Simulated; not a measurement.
# BC (doublet): trial inputs and their diagnosis at distance B1–C2 = 1.489 Å

5 inputs are run for BC (doublet) as typed; the log has to tell whether the result can be used and what must change.

Computed with an electronic-structure code, Gaussian basis. Level: the settings change from run to run.

29 further runs of the same task are left out: 3 for a known fault of the program, 19 that didn't finish, 7 set aside as unsound or not needed.

### 1 The system

The geometry derives from a PBE0/def2-TZVP stationary point (not a proven minimum). One bond is set to the value named and the two fragments are kept rigid.

2 atoms, charge 0, spin multiplicity 2.

Atoms are counted from 1 here; the program's logs count them from 0.

Bond lengths: B1–C2 1.489 Å.

### 2 Try 1

File in.yaml:

```yaml
crystal:
  periodic: [false, false, false]
  atoms:
    - {symbol: B, position_ang: [0.000000, 0.000000, 0.000000]}
    - {symbol: C, position_ang: [0.000000, 0.000000, 1.488912]}
basis:
  gaussian: {orbitals: STO-3G}
magnetization: {spin_polarized: false, initial_magnetization: 1}
correlation: {method: fic_mrcisd_q, electrons: all, active_space: {window: {electrons: 5, orbitals: 3}, states: [{multiplicity: 2, weights: [1, 1, 0.5]}]}}
scf: {lower_state_search: full}
```

The run is started by

```sh
> dft run in.yaml --threads 1 --pin off --events-out ev --progress --plain --max-ram 2393MiB
```

Standard output:

```text
Functional definition: HF
  name "HF"
  cite "Fock, Z. Phys. 61, 126 (1930) doi:10.1007/BF01340294"
  parent pbe
  exchange = exact_x
  correlation = 0
149 factors; integrals over basis functions are off by at most 2.3e-8 eV
mean field evaluation 1: about -1668.9260 eV, gradient 1.3e1 eV
mean field evaluation 2: about -1668.9352 eV, gradient 1.3e1 eV
mean field evaluation 4: about -1669.6154 eV, gradient 7.4e-1 eV
mean field evaluation 8: about -1669.6507 eV, gradient 1.3e-3 eV
mean field evaluation 16: about -1669.6716 eV, gradient 8.0e-1 eV
mean field evaluation 32: about -1670.1109 eV, gradient 1.7e0 eV
mean field evaluation 64: about -1666.1844 eV, gradient 2.9e0 eV
mean field evaluation 96: about -1670.3537 eV, gradient 1.8e0 eV
mean field evaluation 128: about -1669.6574 eV, gradient 2.0e-2 eV
mean field evaluation 160: about -1669.6345 eV, gradient 4.7e-1 eV
mean field evaluation 192: about -1670.1615 eV, gradient 2.6e0 eV
mean field evaluation 224: about -1670.1908 eV, gradient 8.9e-3 eV
mean field -1670.64105113 eV, -61.3949262278 hartree, gradient 2.4e-6 eV, S^2 0.750000; 19 other end points of the search recorded, 0 dependent functions left out
[... 1 line left out ...]
state -1670.12065718 eV, -61.3758021030 hartree
state -1669.94845959 eV, -61.3694739584 hartree
state -1666.15308654 eV, -61.2299965711 hartree
contracted CI cycle   1: correlation 0.00000000 eV, 0.0000000000 hartree, residual 1.06e1 eV
contracted CI cycle   2: correlation -2.93051710 eV, -0.1076945169 hartree, residual 3.43e0 eV
contracted CI cycle   3: correlation -3.39941967 eV, -0.1249263685 hartree, residual 1.35e0 eV
contracted CI cycle   4: correlation -3.46657021 eV, -0.1273941056 hartree, residual 6.74e-1 eV
contracted CI cycle   5: correlation -3.48616375 eV, -0.1281141548 hartree, residual 4.40e-1 eV
contracted CI cycle   6: correlation -3.49967900 eV, -0.1286108310 hartree, residual 4.28e-1 eV
contracted CI cycle   7: correlation -3.51012695 eV, -0.1289947860 hartree, residual 4.34e-1 eV
contracted CI cycle   8: correlation -3.52129572 eV, -0.1294052307 hartree, residual 3.84e-1 eV
contracted CI cycle   9: correlation -3.52925995 eV, -0.1296979109 hartree, residual 2.95e-1 eV
contracted CI cycle  10: correlation -3.53168937 eV, -0.1297871905 hartree, residual 1.53e-1 eV
contracted CI cycle  11: correlation -3.53223010 eV, -0.1298070618 hartree, residual 6.42e-2 eV
contracted CI cycle  12: correlation -3.53236647 eV, -0.1298120733 hartree, residual 3.77e-2 eV
contracted CI cycle  13: correlation -3.53240421 eV, -0.1298134605 hartree, residual 2.07e-2 eV
contracted CI cycle  14: correlation -3.53241662 eV, -0.1298139164 hartree, residual 1.77e-2 eV
contracted CI cycle  15: correlation -3.53242470 eV, -0.1298142135 hartree, residual 1.78e-2 eV
contracted CI cycle  16: correlation -3.53242871 eV, -0.1298143609 hartree, residual 1.07e-2 eV
contracted CI cycle  17: correlation -3.53243067 eV, -0.1298144327 hartree, residual 7.23e-3 eV
contracted CI cycle  18: correlation -3.53243188 eV, -0.1298144773 hartree, residual 5.82e-3 eV
contracted CI cycle  19: correlation -3.53243247 eV, -0.1298144988 hartree, residual 3.07e-3 eV
contracted CI cycle  20: correlation -3.53243258 eV, -0.1298145029 hartree, residual 1.07e-3 eV
contracted CI cycle  21: correlation -3.53243259 eV, -0.1298145035 hartree, residual 5.83e-4 eV
contracted CI cycle  22: correlation -3.53243260 eV, -0.1298145038 hartree, residual 3.85e-4 eV
contracted CI cycle  23: correlation -3.53243261 eV, -0.1298145039 hartree, residual 2.85e-4 eV
contracted CI cycle  24: correlation -3.53243261 eV, -0.1298145040 hartree, residual 2.09e-4 eV
contracted CI cycle  25: correlation -3.53243261 eV, -0.1298145041 hartree, residual 1.64e-4 eV
contracted CI cycle  26: correlation -3.53243261 eV, -0.1298145041 hartree, residual 1.82e-4 eV
contracted CI cycle  27: correlation -3.53243261 eV, -0.1298145041 hartree, residual 1.45e-4 eV
contracted CI cycle  28: correlation -3.53243261 eV, -0.1298145041 hartree, residual 7.31e-5 eV
[... 444 lines left out ...]
contracted CI cycle 141: correlation -3.97313313 eV, -0.1460099495 hartree, residual 9.74e-4 eV
contracted CI cycle 142: correlation -3.97313305 eV, -0.1460099465 hartree, residual 2.34e-3 eV
contracted CI cycle 143: correlation -3.97313310 eV, -0.1460099483 hartree, residual 6.77e-4 eV
contracted CI cycle 144: correlation -3.97313311 eV, -0.1460099487 hartree, residual 4.65e-4 eV
contracted CI cycle 145: correlation -3.97313312 eV, -0.1460099491 hartree, residual 8.00e-4 eV
contracted CI cycle 146: correlation -3.97313308 eV, -0.1460099476 hartree, residual 1.49e-3 eV
contracted CI cycle 147: correlation -3.97313310 eV, -0.1460099485 hartree, residual 4.32e-4 eV
contracted CI cycle 148: correlation -3.97313311 eV, -0.1460099486 hartree, residual 3.03e-4 eV
contracted CI cycle 149: correlation -3.97313311 eV, -0.1460099488 hartree, residual 3.81e-4 eV
contracted CI cycle 150: correlation -3.97313300 eV, -0.1460099445 hartree, residual 9.95e-3 eV
contracted CI cycle 151: correlation -3.97313311 eV, -0.1460099486 hartree, residual 3.61e-4 eV
contracted CI cycle 152: correlation -3.97313311 eV, -0.1460099487 hartree, residual 2.30e-4 eV
contracted CI cycle 153: correlation -3.97313311 eV, -0.1460099487 hartree, residual 2.18e-4 eV
contracted CI cycle 154: correlation -3.97313311 eV, -0.1460099488 hartree, residual 6.91e-4 eV
contracted CI cycle 155: correlation -3.97313311 eV, -0.1460099486 hartree, residual 3.09e-4 eV
contracted CI cycle 156: correlation -3.97313311 eV, -0.1460099487 hartree, residual 1.03e-4 eV
contracted CI cycle 157: correlation -3.97313311 eV, -0.1460099487 hartree, residual 8.58e-5 eV
contracted CI cycle 158: correlation -3.97313311 eV, -0.1460099488 hartree, residual 8.58e-4 eV
contracted CI cycle 159: correlation -3.97313311 eV, -0.1460099487 hartree, residual 1.17e-4 eV
contracted CI cycle 160: correlation -3.97313311 eV, -0.1460099487 hartree, residual 8.09e-5 eV
contracted CI cycle 161: correlation -3.97313311 eV, -0.1460099487 hartree, residual 9.62e-5 eV
contracted CI cycle 162: correlation -3.97313312 eV, -0.1460099489 hartree, residual 1.73e-3 eV
contracted CI cycle 163: correlation -3.97313311 eV, -0.1460099487 hartree, residual 9.92e-5 eV
contracted CI cycle 164: correlation -3.97313311 eV, -0.1460099487 hartree, residual 7.85e-5 eV
contracted CI cycle 165: correlation -3.97313311 eV, -0.1460099487 hartree, residual 1.20e-4 eV
contracted CI cycle 166: correlation -3.97313311 eV, -0.1460099486 hartree, residual 4.79e-4 eV
contracted CI cycle 167: correlation -3.97313311 eV, -0.1460099487 hartree, residual 1.04e-4 eV
contracted CI cycle 168: correlation -3.97313311 eV, -0.1460099487 hartree, residual 6.65e-5 eV
contracted CI cycle 169: correlation -3.97313311 eV, -0.1460099487 hartree, residual 7.21e-5 eV
contracted CI cycle 170: correlation -3.97313311 eV, -0.1460099486 hartree, residual 6.26e-4 eV
contracted CI cycle 171: correlation -3.97313311 eV, -0.1460099487 hartree, residual 5.34e-5 eV
contracted CI cycle 172: correlation -3.97313311 eV, -0.1460099487 hartree, residual 3.55e-5 eV
contracted CI cycle 173: correlation -3.97313311 eV, -0.1460099487 hartree, residual 6.27e-5 eV
contracted CI cycle 174: correlation -3.97313311 eV, -0.1460099487 hartree, residual 1.08e-4 eV
contracted CI cycle 175: correlation -3.97313311 eV, -0.1460099487 hartree, residual 3.95e-5 eV
contracted CI cycle 176: correlation -3.97313311 eV, -0.1460099487 hartree, residual 2.48e-5 eV
contracted CI cycle 177: correlation -3.97313311 eV, -0.1460099487 hartree, residual 8.94e-5 eV
contracted CI cycle 178: correlation -3.97313311 eV, -0.1460099487 hartree, residual 6.37e-5 eV
contracted CI cycle 179: correlation -3.97313311 eV, -0.1460099487 hartree, residual 2.27e-5 eV
contracted CI cycle 180: correlation -3.97313311 eV, -0.1460099487 hartree, residual 2.20e-5 eV
contracted CI cycle 181: correlation -3.97313311 eV, -0.1460099487 hartree, residual 8.41e-5 eV
contracted CI cycle 182: correlation -3.97313311 eV, -0.1460099487 hartree, residual 2.43e-5 eV
contracted CI cycle 183: correlation -3.97313311 eV, -0.1460099487 hartree, residual 1.44e-5 eV
contracted CI cycle 184: correlation -3.97313311 eV, -0.1460099487 hartree, residual 1.80e-5 eV
contracted CI cycle 185: correlation -3.97313309 eV, -0.1460099481 hartree, residual 3.10e-2 eV
contracted CI cycle 186: correlation -3.97313311 eV, -0.1460099487 hartree, residual 1.91e-5 eV
contracted CI cycle 187: correlation -3.97313311 eV, -0.1460099487 hartree, residual 1.28e-5 eV
contracted CI cycle 188: correlation -3.97313311 eV, -0.1460099487 hartree, residual 9.30e-6 eV
state -1666.15308654 eV, -61.2299965711 hartree; corrected -1673.67382764 eV, -61.5063787088 hartree
WARN: the results are in doubt because the states' residual is 1.2e1 eV, above 1.7e-3 eV
Total energy: -1670.92720450 eV, -61.4054421702 hartree
In doubt: the states' residual is 1.2e1 eV, above 1.7e-3 eV
```

Wall time 1.4 s (1 thread of Arm Neoverse V2, shared host).

**Diagnosis.** The run did not converge.

### 3 Try 2

File in.yaml:

```yaml
crystal:
  periodic: [false, false, false]
  atoms:
    - {symbol: B, position_ang: [0.000000, 0.000000, 0.000000]}
    - {symbol: C, position_ang: [0.000000, 0.000000, 1.488912]}
basis:
  gaussian: {orbitals: cc-pVDZ}
magnetization: {spin_polarized: false, initial_magnetization: 1}
correlation: {method: fic_mrcisd_q_relaxed, electrons: all, active_space: {window: {electrons: 3, orbitals: 2}, states: [{multiplicity: 2, weights: [1, 1, 0.5]}]}}
```

The command is unchanged.

Standard output:

```text
Functional definition: HF
  name "HF"
  cite "Fock, Z. Phys. 61, 126 (1930) doi:10.1007/BF01340294"
  parent pbe
  exchange = exact_x
  correlation = 0
493 factors; integrals over basis functions are off by at most 1.4e-7 eV
mean field evaluation 1: about -1692.3183 eV, gradient 1.2e1 eV
mean field evaluation 2: about -1692.3203 eV, gradient 1.2e1 eV
mean field evaluation 4: about -1692.9601 eV, gradient 1.5e0 eV
mean field evaluation 8: about -1692.9822 eV, gradient 2.0e-1 eV
mean field evaluation 16: about -1693.0220 eV, gradient 7.2e-1 eV
mean field evaluation 32: about -1693.9174 eV, gradient 1.2e0 eV
mean field evaluation 64: about -1690.2859 eV, gradient 8.4e-3 eV
mean field evaluation 96: about -1694.0395 eV, gradient 1.9e-1 eV
mean field evaluation 128: about -1692.9827 eV, gradient 4.8e-1 eV
mean field evaluation 160: about -1692.9837 eV, gradient 6.6e-5 eV
mean field -1694.04118869 eV, -62.2548654219 hartree, gradient 1.7e-6 eV, S^2 0.750000; 18 other end points of the search recorded, 0 dependent functions left out
reference -1694.04118869 eV, -62.2548654219 hartree; 6, 5 occupied and 22, 23 virtual orbitals, 493 factors
Error: 3 states are sought, and the space of determinants holds 2 states of this symmetry and spin
```

Run time: 0.33 s. Hardware: 1 thread of Arm Neoverse V2, shared host.

Diagnosis: The run stopped with an error. It says: «3 states are sought, and the space of determinants holds 2 states of this symmetry and spin». Cure: ask for fewer states or enlarge the space.

### 4 Try 3

File in.yaml:

```yaml
crystal:
  periodic: [false, false, false]
  atoms:
    - {symbol: B, position_ang: [0.000000, 0.000000, 0.000000]}
    - {symbol: C, position_ang: [0.000000, 0.000000, 1.488912]}
basis:
  gaussian: {orbitals: "6-31G*"}
magnetization: {spin_polarized: false, initial_magnetization: 1}
correlation: {method: fic_mrcisd_q, electrons: outside_noble_gas, active_space: {window: {electrons: 2, orbitals: 200}}}
accuracy: high
```

Launched as before.

Standard output:

```text
Functional definition: HF
  name "HF"
  cite "Fock, Z. Phys. 61, 126 (1930) doi:10.1007/BF01340294"
  parent pbe
  exchange = exact_x
  correlation = 0
558 factors; integrals over basis functions are off by at most 2.6e-9 eV
mean field evaluation 1: about -1691.9265 eV, gradient 1.3e1 eV
mean field evaluation 2: about -1691.9286 eV, gradient 1.3e1 eV
mean field evaluation 4: about -1692.6662 eV, gradient 1.4e0 eV
mean field evaluation 8: about -1692.6876 eV, gradient 2.1e-1 eV
mean field evaluation 16: about -1692.6892 eV, gradient 1.6e-8 eV
mean field evaluation 32: about -1693.4195 eV, gradient 3.6e-4 eV
mean field evaluation 64: about -1692.6935 eV, gradient 2.9e-2 eV
mean field evaluation 96: about -1683.9420 eV, gradient 3.2e1 eV
mean field evaluation 128: about -1693.6248 eV, gradient 3.3e0 eV
mean field evaluation 160: about -1692.6903 eV, gradient 5.1e-1 eV
mean field evaluation 192: about -1692.6892 eV, gradient 1.0e-2 eV
mean field -1693.73357866 eV, -62.2435609617 hartree, gradient 2.1e-8 eV, S^2 0.750000; 20 other end points of the search recorded, 0 dependent functions left out
reference -1693.73357866 eV, -62.2435609617 hartree; 6, 5 occupied and 24, 25 virtual orbitals, 558 factors
Error: 2 electrons in 200 orbitals form no window around the highest filled level of the reference
```

Run time: 0.45 s. Hardware: 1 thread of Arm Neoverse V2, shared host.

**Diagnosis.** The run stopped with an error. The active window can't be built from these electrons and orbitals. Cure: choose counts that fit the spin, the electrons and the basis.

### 5 Try 4

File in.yaml:

```yaml
crystal:
  periodic: [false, false, false]
  atoms:
    - {symbol: B, position_ang: [0.000000, 0.000000, 0.000000]}
    - {symbol: C, position_ang: [0.000000, 0.000000, 1.488912]}
basis:
  gaussian: {orbitals: "6-31G*"}
magnetization: {spin_polarized: false, initial_magnetization: 1}
correlation: {active_space: {window: {electrons: 3, orbitals: 3}, places: [1, 2]}}
scf: {lower_state_search: off}
```

Launched as before.

Standard output:

```text
Error: invalid value for `correlation.active_space`: name one of window, places and ras
```

It took 0.03 s on 1 thread of Arm Neoverse V2, shared host.

**Diagnosis.** The run was refused. The active space is defined twice. Fix: keep one definition.

### 6 Try 5

File in.yaml:

```yaml
crystal:
  periodic: [false, false, false]
  atoms:
    - {symbol: B, position_ang: [0.000000, 0.000000, 0.000000]}
    - {symbol: C, position_ang: [0.000000, 0.000000, 1.488912]}
basis:
  gaussian: {orbitals: def2-SVPD}
magnetization: {spin_polarized: false, initial_magnetization: 1}
correlation: {method: fic_mrcisd_q, electrons: outside_noble_gas, active_space: {window: {electrons: 3, orbitals: 3}, states: [{multiplicity: 2, weights: []}]}}
scf: {lower_state_search: light}
```

Launched as before.

Standard output:

```text
Error: set 0 has no weights, but each of its states needs one positive weight
```

It took 0.03 s on 1 thread of Arm Neoverse V2, shared host.

What is wrong: The run was refused. The list of states asked for (weights, spin or count) can't be met. To mend it, mend what the message names.

### 7 How the runs ended

```csv
try,level,ended,cause,time
1,"MRCISD+Q(5,3)/STO-3G",not converged,see the log,1.4 s
2,"MRCISD+Q(relaxed)(3,2)/cc-pVDZ",stopped by an error,"3 states are sought, and the space of determinants holds 2 states of this symmetry and spin",0.33 s
3,"MRCISD+Q(2,200)/6-31G*",stopped by an error,the active window can't be built from these electrons and orbitals,0.45 s
4,"CASSCF(3,3)/6-31G*",refused,the active space is defined twice,0.03 s
5,"MRCISD+Q(3,3)/def2-SVPD",refused,"the list of states asked for (weights, spin or count) can't be met",0.03 s
```

1 not converged, 2 stopped by an error, 2 refused.
